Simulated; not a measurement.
# C2H6N2: one molecule under many settings

Aim: run C2H6N2 under a spread of inputs, and see what each costs and gives.

The runs use an electronic-structure code, Gaussian basis; the settings change from run to run.

## (1) The geometry

An earlier PBE0-D4 in a triple-zeta def2 set relaxation fixed the geometry.

SMILES `C=C(N)N`, 10 atoms, charge 0, spin multiplicity 1.

Atoms are counted from 1 here; the program's logs count them from 0.

Bond lengths: C1–C2 1.340 Å, C1–H5 1.081 Å, C1–H6 1.081 Å, C2–N3 1.391 Å, C2–N4 1.391 Å, N3–H7 1.010 Å, N3–H8 1.008 Å, N4–H9 1.010 Å, N4–H10 1.008 Å. Angles: C2–C1–H5 121.0°, C2–C1–H6 121.0°, H5–C1–H6 118.1°, C1–C2–N3 124.4°, C1–C2–N4 124.4°, N3–C2–N4 111.3°, C2–N3–H7 113.1°, C2–N3–H8 113.5°, H7–N3–H8 111.8°, C2–N4–H9 113.1°, C2–N4–H10 113.4°, H9–N4–H10 111.8°.

## (2) wB97M-V/def2-TZVPD

Options: the search for lower states set to off.

in.yaml reads:

```yaml
crystal:
  periodic: [false, false, false]
  atoms:
    - {symbol: C, position_ang: [-1.234642, 0.309993, -0.399367]}
    - {symbol: C, position_ang: [0.005245, -0.004326, -0.000714]}
    - {symbol: N, position_ang: [0.747084, -1.066634, -0.506563]}
    - {symbol: N, position_ang: [0.716736, 0.689526, 0.972465]}
    - {symbol: H, position_ang: [-1.795198, -0.350254, -1.046623]}
    - {symbol: H, position_ang: [-1.703989, 1.231346, -0.083262]}
    - {symbol: H, position_ang: [1.197957, -1.613752, 0.213455]}
    - {symbol: H, position_ang: [0.230510, -1.646933, -1.148025]}
    - {symbol: H, position_ang: [1.672245, 0.880157, 0.704658]}
    - {symbol: H, position_ang: [0.247151, 1.519777, 1.296877]}
basis:
  gaussian: {orbitals: def2-TZVPD}
hamiltonian: {xc: {name: wB97M-V}}
scf: {lower_state_search: off}
```

Command:

```bash
$ dft run in.yaml --threads 2 --pin off --events-out ev --progress --plain --max-ram 4352MiB
```

Standard output (excerpt; [...] marks lines left out):

```text
Functional definition: wB97M-V
  name "wB97M-V"
  cite "Mardirossian & Head-Gordon, J. Chem. Phys. 144, 214110 (2016) doi:10.1063/1.4952647"
  cite "Becke, J. Chem. Phys. 107, 8554 (1997) doi:10.1063/1.475007"
  cite "Vydrov & Van Voorhis, J. Chem. Phys. 133, 244103 (2010) doi:10.1063/1.3521275"
  # Of w^i u^j: cxij and so on, Table III.
[...]
  gx(w, u) = 1 - cx + cx01*u + cx10*w
  gss(w, u) = css00 + css04*u^4 + css10*w + css20*w^2 + css43*w^4*u^3
  gos(w, u) = cos00 + cos10*w + (cos20 + cos21*u)*w^2 + (cos60 + cos61*u)*w^6
[...]
      + integral(e_c_pw_mod_opposite_spin*gos(b97_w_opposite, b97_u_opposite)) + vv10(b, c)
[...]
1012 factors; their error is unknown
386 factors; integrals over basis functions are off by at most 3.1e-6 eV
[...]
mean field -5151.23352834 eV, -189.3043405351 hartree, gradient 4.7e-6 eV, S^2 0.000000; 0 other end points of the search recorded, 0 dependent functions left out
reference -5151.23357968 eV, -189.3043424217 hartree; 16, 16 occupied and 186, 186 virtual orbitals, 1012 factors
Total energy: -5151.23357968 eV, -189.3043424217 hartree
Checks for a lower state left out: stability, starts, cluster_reference, orbital_swaps, neighbouring_geometries, increment
```

Run time: 4.4 s. Hardware: 2 threads of Intel Xeon 6975P-C, shared host; peak memory 0.52 GiB.

## (3) r2SCANh/def2-SVPD

Options: coordinates scaled by 0.92, D4 dispersion, high accuracy.

in.yaml reads:

```yaml
crystal:
  periodic: [false, false, false]
  atoms:
    - {symbol: C, position_ang: [-1.135871, 0.285194, -0.367418]}
    - {symbol: C, position_ang: [0.004825, -0.003980, -0.000657]}
    - {symbol: N, position_ang: [0.687317, -0.981303, -0.466038]}
    - {symbol: N, position_ang: [0.659397, 0.634364, 0.894668]}
    - {symbol: H, position_ang: [-1.651583, -0.322234, -0.962894]}
    - {symbol: H, position_ang: [-1.567670, 1.132838, -0.076601]}
    - {symbol: H, position_ang: [1.102121, -1.484652, 0.196378]}
    - {symbol: H, position_ang: [0.212069, -1.515179, -1.056183]}
    - {symbol: H, position_ang: [1.538466, 0.809744, 0.648285]}
    - {symbol: H, position_ang: [0.227379, 1.398195, 1.193127]}
basis:
  gaussian: {orbitals: def2-SVPD}
hamiltonian: {xc: {name: r2SCANh}, dispersion: d4}
accuracy: high
output: {forces: true}
```

Same command.

Standard output (excerpt; [...] marks lines left out):

```text
Functional definition: r2SCANh
  name "r2SCANh"
  cite "Bursch, Neugebauer, Ehlert & Grimme, J. Chem. Phys. 156, 134105 (2022) doi:10.1063/5.0086040"
  cite "Furness, Kaplan, Ning, Perdew & Sun, J. Phys. Chem. Lett. 11, 8208 (2020) doi:10.1021/acs.jpclett.0c02405"
  cite "Furness, Kaplan, Ning, Perdew & Sun, J. Phys. Chem. Lett. 11, 9248 (2020) doi:10.1021/acs.jpclett.0c03077"
  parent r2scan
[...]
2640 factors; integrals over basis functions are off by at most 3.3e-9 eV
[...]
mean field -5142.26020217 eV, -188.9745768807 hartree, gradient 1.4e-8 eV, S^2 0.000000; 0 other end points of the search recorded, 0 dependent functions left out
[...]
reference -5142.26020307 eV, -188.9745769136 hartree; 16, 16 occupied and 112, 112 virtual orbitals, 2640 factors
Total energy: -5142.30015827 eV, -188.9760452403 hartree
Atom 0 at    -1.135871     0.285194    -0.367418 Å, force    -5.242573     1.329230    -1.685587 eV/Å
Atom 1 at     0.004825    -0.003980    -0.000657 Å, force     2.018256    -0.511539     0.649140 eV/Å
Atom 2 at     0.687317    -0.981303    -0.466038 Å, force     3.482309    -0.499937    -2.807325 eV/Å
Atom 3 at     0.659397     0.634364     0.894668 Å, force     1.153347    -0.675498     4.297274 eV/Å
Atom 4 at    -1.651583    -0.322234    -0.962894 Å, force    -2.327499    -2.548612    -2.648459 eV/Å
Atom 5 at    -1.567670     1.132838    -0.076601 Å, force    -2.010975     3.648354     1.253417 eV/Å
Atom 6 at     1.102121    -1.484652     0.196378 Å, force     2.558206    -2.741299     3.332716 eV/Å
Atom 7 at     0.212069    -1.515179    -1.056183 Å, force    -2.283477    -3.005964    -3.402895 eV/Å
Atom 8 at     1.538466     0.809744     0.648285 Å, force     4.849047     0.863608    -0.950821 eV/Å
Atom 9 at     0.227379     1.398195     1.193127 Å, force    -2.196641     4.141656     1.962539 eV/Å
Dipole moment:     0.226279    -0.057369     0.072760 e Å
```

Wall time 8 s (2 threads of Intel Xeon 6975P-C, shared host); peak memory 0.56 GiB.

Largest force 5.665 eV/Å, dipole 1.17 D.

## (4) RPA/aug-cc-pVTZ

Set apart from the defaults: density fitting with def2-universal-jkfit, a point charge of 0.50 e beside it, relativity set to none, correlated electrons set to all, the search for lower states set to off.

in.yaml reads:

```yaml
crystal:
  periodic: [false, false, false]
  atoms:
    - {symbol: C, position_ang: [-1.234642, 0.309993, -0.399367]}
    - {symbol: C, position_ang: [0.005245, -0.004326, -0.000714]}
    - {symbol: N, position_ang: [0.747084, -1.066634, -0.506563]}
    - {symbol: N, position_ang: [0.716736, 0.689526, 0.972465]}
    - {symbol: H, position_ang: [-1.795198, -0.350254, -1.046623]}
    - {symbol: H, position_ang: [-1.703989, 1.231346, -0.083262]}
    - {symbol: H, position_ang: [1.197957, -1.613752, 0.213455]}
    - {symbol: H, position_ang: [0.230510, -1.646933, -1.148025]}
    - {symbol: H, position_ang: [1.672245, 0.880157, 0.704658]}
    - {symbol: H, position_ang: [0.247151, 1.519777, 1.296877]}
basis:
  gaussian: {orbitals: aug-cc-pVTZ, fitting: {mean_field: def2-universal-jkfit}, point_charges: [{charge: 0.50, position_ang: [6.445, 0.996, -0.055]}]}
hamiltonian: {xc: {name: HF}, pseudopotentials: {relativity: none}}
correlation: {method: rpa, electrons: all}
scf: {lower_state_search: off}
```

Same command.

Standard output:

```text
Functional definition: HF
  name "HF"
  cite "Fock, Z. Phys. 61, 126 (1930) doi:10.1007/BF01340294"
  parent pbe
  exchange = exact_x
  correlation = 0
these checks for a lower state are left out or cut short: stability, starts, cluster_reference, orbital_swaps, neighbouring_geometries, increment
412 factors; integrals over basis functions are off by at most 9.2e-1 eV
mean field evaluation 1: about -5116.3726 eV, gradient 4.3e1 eV
mean field evaluation 2: about -5119.9976 eV, gradient 1.9e1 eV
mean field evaluation 4: about -5120.7454 eV, gradient 1.1e0 eV
mean field evaluation 8: about -5120.7500 eV, gradient 1.0e-6 eV
mean field -5120.74998015 eV, -188.1840908014 hartree, gradient 1.0e-6 eV, S^2 0.000000; 0 other end points of the search recorded, 0 dependent functions left out
reference -5120.74998015 eV, -188.1840908014 hartree; 16, 16 occupied and 306, 306 virtual orbitals, 412 factors
Total energy: -5148.52952479 eV, -189.2049702373 hartree
Checks for a lower state left out: stability, starts, cluster_reference, orbital_swaps, neighbouring_geometries, increment
```

Wall time 1.6 s (2 threads of Intel Xeon 6975P-C, shared host).

## (5) MP2/pcseg-2

This run has charge -1, multiplicity 2, correlated electrons set to all.

Changes to in.yaml since step 4:

```diff
@@ -14,5 +14,7 @@
 basis:
-  gaussian: {orbitals: aug-cc-pVTZ, fitting: {mean_field: def2-universal-jkfit}, point_charges: [{charge: 0.50, position_ang: [6.445, 0.996, -0.055]}]}
-hamiltonian: {xc: {name: HF}, pseudopotentials: {relativity: none}}
-correlation: {method: rpa, electrons: all}
-scf: {lower_state_search: off}
+  gaussian: {orbitals: pcseg-2}
+total_charge: -1
+magnetization: {spin_polarized: true, initial_magnetization: 1}
+hamiltonian: {xc: {name: HF}}
+correlation: {method: mp2, electrons: all}
+output: {forces: true}
```

Same command.

Standard output (excerpt; [...] marks lines left out):

```text
Functional definition: HF
  name "HF"
  cite "Fock, Z. Phys. 61, 126 (1930) doi:10.1007/BF01340294"
  parent pbe
[...]
1193 factors; integrals over basis functions are off by at most 8.8e-4 eV
[...]
a density is far from that of the atoms, so the factors are made again for it
1250 factors; integrals over basis functions are off by at most 8.7e-4 eV
[...]
mean field -5118.06171611 eV, -188.0852989202 hartree, gradient 1.9e-6 eV, S^2 0.751714; 11 other end points of the search recorded, 0 dependent functions left out
reference -5118.06171611 eV, -188.0852989202 hartree; 17, 16 occupied and 187, 188 virtual orbitals, 1250 factors
second order -21.58892904 eV of doubles, -0.00000000 eV of singles
[...]
Total energy: -5139.65064515 eV, -188.8786774290 hartree
Atom 0 at    -1.234642     0.309993    -0.399367 Å, force    -0.571211     0.144998    -0.183625 eV/Å
Atom 1 at     0.005245    -0.004326    -0.000714 Å, force     0.386070    -0.097839     0.124379 eV/Å
Atom 2 at     0.747084    -1.066634    -0.506563 Å, force     0.211031     0.333928    -0.189885 eV/Å
Atom 3 at     0.716736     0.689526     0.972465 Å, force    -0.099327    -0.362494     0.225504 eV/Å
Atom 4 at    -1.795198    -0.350254    -1.046623 Å, force     0.138950    -0.026972     0.094542 eV/Å
Atom 5 at    -1.703989     1.231346    -0.083262 Å, force     0.162881    -0.049710     0.002411 eV/Å
Atom 6 at     1.197957    -1.613752     0.213455 Å, force     0.033273    -0.102513     0.193298 eV/Å
Atom 7 at     0.230510    -1.646933    -1.148025 Å, force    -0.259058    -0.342065    -0.256392 eV/Å
Atom 8 at     1.672245     0.880157     0.704658 Å, force     0.174558     0.049881    -0.126392 eV/Å
Atom 9 at     0.247151     1.519777     1.296877 Å, force    -0.177166     0.452786     0.116160 eV/Å
Dipole moment:    -0.018893     0.004654    -0.006117 e Å
```

It took 38 s on 2 threads of Intel Xeon 6975P-C, shared host; peak memory 0.9 GiB.

Largest force 0.617 eV/Å, ⟨S²⟩ 0.752.

(Continued in part 2 of 2.)
